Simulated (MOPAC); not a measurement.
# MNDOD run of HNC (hydrogen isocyanide)

Wanted: a geometry optimisation of HNC (hydrogen isocyanide). 

The results are computed with MOPAC 23.2.5.

13 further runs of the same task are left out: 13 set aside as unsound or not needed.

**1. The structure to begin with**

HNC has 3 atoms, charge 0, and is taken as a singlet. SMILES: `[C-]#[NH+]`. All atoms were displaced at random from a relaxed shape. The run starts from this shape.

Bond lengths: C1–N2 1.143 Å, N2–H3 1.006 Å. Angles: C1–N2–H3 178.3°.

**2. A structure relaxation at MNDOD**

The input, input.mop:

```
CYCLES=300 MULLIK DISP CHARGE=0 BONDS GNORM=0.05 MNDOD AUX(PRECISION=9) THREADS=1
CHN

C     -0.618957 1     0.873637 1    -0.222448 1
N      0.021931 1    -0.042471 1     0.014825 1
H      0.597729 1    -0.833899 1     0.246178 1
```

Command:

```bash
$ mopac input.mop
```

Q: Predict the results. Wanted: total energy at the end; dipole moment; HOMO energy; LUMO energy; HOMO–LUMO gap; heat of formation.

Computed results:

Level: MNDOD.

| quantity | value |
| --- | --- |
| total energy at the end | -12.73728 Eh |
| dipole moment | 2.00 D |
| HOMO energy | -12.52 eV |
| LUMO energy | 2.24 eV |
| HOMO–LUMO gap | 14.76 eV |
| heat of formation | 67.9 kcal/mol |

**Reading.** At the final geometry: Bond lengths: C1–N2 1.185 Å, N2–H3 0.975 Å. Angles: C1–N2–H3 180.0°. The optimisation took 21 steps and changed the energy by -0.133 eV. The measured dipole moment is 3.05 D (NIST CCCBDB); the computed value is 1.05 D (34 %) too low. The measured heat of formation at 298 K is 45.9 kcal/mol (Active Thermochemical Tables); the method is off by +22.0 kcal/mol.

**Sources of the measured values.**

From NIST CCCBDB, for the gas: dipole moment 3.05 D.

From Active Thermochemical Tables, for the gas at 298.15 K: heat of formation 45.9 kcal/mol.

The MOPAC run behind this (3 atoms in its input) took 0.06 s on one thread of Arm Neoverse N1. The host was shared with other jobs.
